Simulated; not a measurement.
# H2O (triplet): inputs that go wrong at distance H1–H2 along a hydrogen transfer = 0.888 Å

3 inputs are run for H2O (triplet) as typed; the log has to tell whether the result can be used and what must change.

Computed with an electronic-structure code, Gaussian basis. Level: the settings change from run to run.

10 further runs of the same task are left out: 1 for a mislabelled method, 6 that didn't finish, 3 set aside as unsound or not needed.

### Step 1. What is computed

The geometry derives from fragments relaxed apart (PBE0/def2-TZVP) and kept rigid, so it is no stationary point. A hydrogen atom is moved between rigid fragments.

3 atoms, charge 0, spin multiplicity 3.

Atoms are counted from 1 here; the program's logs count them from 0.

No contacts short enough for the rule that draws bonds.

### Step 2. Try 1

in.yaml

```yaml
crystal:
  periodic: [false, false, false]
  atoms:
    - {symbol: H, position_ang: [0.000000, 0.000000, -1.041333]}
    - {symbol: H, position_ang: [0.000000, 0.000000, -0.153333]}
    - {symbol: O, position_ang: [0.000000, 0.000000, 1.194667]}
basis:
  gaussian: {orbitals: 6-31G}
magnetization: {spin_polarized: false, initial_magnetization: 2}
correlation: {method: sc_nevpt2, electrons: outside_noble_gas, active_space: {window: {electrons: 2, orbitals: 8}, states: [{multiplicity: 3, weights: [1, 1]}], root: 1}}
output: {forces: true}
```

The run is started by

```
> dft run in.yaml --threads 1 --pin off --events-out ev --progress --plain --max-ram 2393MiB
```

The log of the run:

```text
Functional definition: HF
  name "HF"
  cite "Fock, Z. Phys. 61, 126 (1930) doi:10.1007/BF01340294"
  parent pbe
  exchange = exact_x
  correlation = 0
210 factors; integrals over basis functions are off by at most 2.7e-8 eV
mean field evaluation 1: about -2062.7795 eV, gradient 9.1e0 eV
mean field evaluation 2: about -2062.7807 eV, gradient 9.1e0 eV
mean field evaluation 4: about -2063.7744 eV, gradient 2.6e0 eV
mean field evaluation 8: about -2064.0195 eV, gradient 5.9e-1 eV
mean field evaluation 16: about -2064.0211 eV, gradient 2.3e-6 eV
mean field evaluation 32: about -2063.5769 eV, gradient 8.8e-7 eV
mean field evaluation 64: about -2063.5769 eV, gradient 1.5e-5 eV
mean field -2064.02106266 eV, -75.8513750090 hartree, gradient 2.3e-6 eV, S^2 2.000000; 9 other end points of the search recorded, 0 dependent functions left out
reference -2064.02106266 eV, -75.8513750090 hartree; 6, 4 occupied and 7, 9 virtual orbitals, 210 factors
state -2063.44822341 eV, -75.8303235548 hartree
state -2050.65755327 eV, -75.3602750969 hartree
state -2063.44822341 eV, -75.8303235548 hartree; corrected -2065.94012240 eV, -75.9218991537 hartree
state -2050.65755327 eV, -75.3602750969 hartree; corrected -2053.66620773 eV, -75.4708411093 hartree
WARN: 3 active orbitals are nearly empty or full. The corrections depend on them more than the energy does, and are more stable in an active space without them
the calculation of the forces begins
Error: an active orbital is full or empty, and SC-NEVPT2 has no forces then: leave it out of the active space
```

It took 0.51 s on 1 thread of Arm Neoverse V1, shared host.

**Diagnosis.** The run stopped with an error. It says: «an active orbital is full or empty, and SC-NEVPT2 has no forces then: leave it out of the active space». Cure: drop the forces, or choose an active space whose orbitals are all partly filled.

### Step 3. Try 2

in.yaml

```yaml
crystal:
  periodic: [false, false, false]
  atoms:
    - {symbol: H, position_ang: [0.000000, 0.000000, -1.967807]}
    - {symbol: H, position_ang: [0.000000, 0.000000, -0.289753]}
    - {symbol: O, position_ang: [0.000000, 0.000000, 2.257562]}
basis:
  gaussian: {orbitals: STO-3G}
magnetization: {spin_polarized: false, initial_magnetization: 2}
correlation: {active_space: {ras: {orbitals: [3, 2, 1], electrons: 8, max_holes: 2, max_particles: 2}, fixed_orbitals: true}}
accuracy: high
```

Same command.

The log of the run:

```text
Functional definition: HF
  name "HF"
  cite "Fock, Z. Phys. 61, 126 (1930) doi:10.1007/BF01340294"
  parent pbe
  exchange = exact_x
  correlation = 0
90 factors; integrals over basis functions are off by at most 5.3e-8 eV
mean field evaluation 1: about -2025.0167 eV, gradient 1.4e1 eV
mean field evaluation 2: about -2025.0078 eV, gradient 1.4e1 eV
mean field evaluation 4: about -2017.3218 eV, gradient 5.2e0 eV
mean field evaluation 8: about -2031.7145 eV, gradient 4.5e-2 eV
mean field evaluation 16: about -2031.7152 eV, gradient 3.6e-2 eV
mean field evaluation 32: about -2031.7136 eV, gradient 3.4e-3 eV
mean field evaluation 64: about -2031.7145 eV, gradient 4.5e-2 eV
mean field -2031.73275505 eV, -74.6648015900 hartree, gradient 1.8e-8 eV, S^2 2.000000; 8 other end points of the search recorded, 0 dependent functions left out
reference -2031.73275505 eV, -74.6648015900 hartree; 6, 4 occupied and 1, 3 virtual orbitals, 90 factors
state -2034.81220779 eV, -74.7779693909 hartree
Total energy: -2034.81220779 eV, -74.7779693909 hartree
```

Run time: 0.09 s. Hardware: 1 thread of Arm Neoverse V1, shared host.

Diagnosis: The run converged, which proves nothing about the input. The coordinates are scaled by the bohr-ångström factor. The shortest distance is 1.68 Å, against 0.89 Å in the geometry of step 1. Its energy belongs to another geometry. To mend it, restore the coordinates in ångström.

### Step 4. Try 3

in.yaml

```yaml
crystal:
  periodic: [false, false, false]
  atoms:
    - {symbol: H, position_ang: [0.000000, 0.000000, -1.041333]}
    - {symbol: H, position_ang: [0.000000, 0.000000, -0.153333]}
    - {symbol: O, position_ang: [0.000000, 0.000000, 1.194667]}
basis:
  gaussian: {orbitals: def2-TZVPP}
magnetization: {spin_polarized: false, initial_magnetization: 2}
correlation: {method: ccsdtq, electrons: all}
```

Same command.

The log of the run:

```text
Functional definition: HF
  name "HF"
  cite "Fock, Z. Phys. 61, 126 (1930) doi:10.1007/BF01340294"
  parent pbe
  exchange = exact_x
  correlation = 0
644 factors; integrals over basis functions are off by at most 2.6e-7 eV
mean field evaluation 1: about -2063.9620 eV, gradient 9.9e0 eV
mean field evaluation 2: about -2063.9653 eV, gradient 9.9e0 eV
mean field evaluation 4: about -2064.9013 eV, gradient 2.5e0 eV
mean field evaluation 8: about -2065.1273 eV, gradient 1.7e-1 eV
mean field evaluation 16: about -2065.0386 eV, gradient 2.2e0 eV
mean field evaluation 32: about -2064.6963 eV, gradient 1.2e-6 eV
mean field evaluation 64: about -2064.6963 eV, gradient 2.8e-4 eV
mean field evaluation 96: about -2057.9660 eV, gradient 2.4e0 eV
mean field evaluation 128: about -2065.1279 eV, gradient 9.2e-4 eV
mean field evaluation 160: about -2057.9928 eV, gradient 6.4e-5 eV
mean field evaluation 192: about -2057.9928 eV, gradient 1.3e-4 eV
mean field -2065.12791847 eV, -75.8920512098 hartree, gradient 9.8e-6 eV, S^2 2.000000; 9 other end points of the search recorded, 0 dependent functions left out
mean field evaluation 224: about -2064.8519 eV, gradient 1.7e0 eV
determinant -2065.12791847 eV, -75.8920512098 hartree, with singles and doubles -2071.86656631 eV, -76.1396919504 hartree
determinant -2064.69625088 eV, -75.8761877185 hartree, with singles and doubles -2070.98510407 eV, -76.1072988105 hartree
reference -2065.12791847 eV, -75.8920512098 hartree; 6, 4 occupied and 53, 55 virtual orbitals, 644 factors
Error: with its amplitudes the run needs 6.95 GiB of memory by its plan, which may be too low or too high, and 2.33 GiB are given
refused for memory
```

Run time: 2.9 s. Hardware: 1 thread of Arm Neoverse V1, shared host.

What is wrong: The run was refused for memory. The method is too large for the memory allowed. To mend it, freeze cores, shrink the basis or take a lower level.

### Step 5. How the runs ended

```
try                      level                ended                                                                                                   cause    time
  1          NEVPT2(2,8)/6-31G  stopped by an error  an active orbital is full or empty, and SC-NEVPT2 has no forces then: leave it out of the active space  0.51 s
  2                CISD/STO-3G            converged                                                  the coordinates are scaled by the bohr-ångström factor  0.09 s
  3  CCSDTQ on ROHF/def2-TZVPP        out of memory                                                          the method is too large for the memory allowed   2.9 s
```

1 stopped by an error, 1 converged, 1 out of memory. The input that converges on a wrong geometry or spin is the dangerous one: no error points at it, so geometry and ⟨S²⟩ have to be checked.
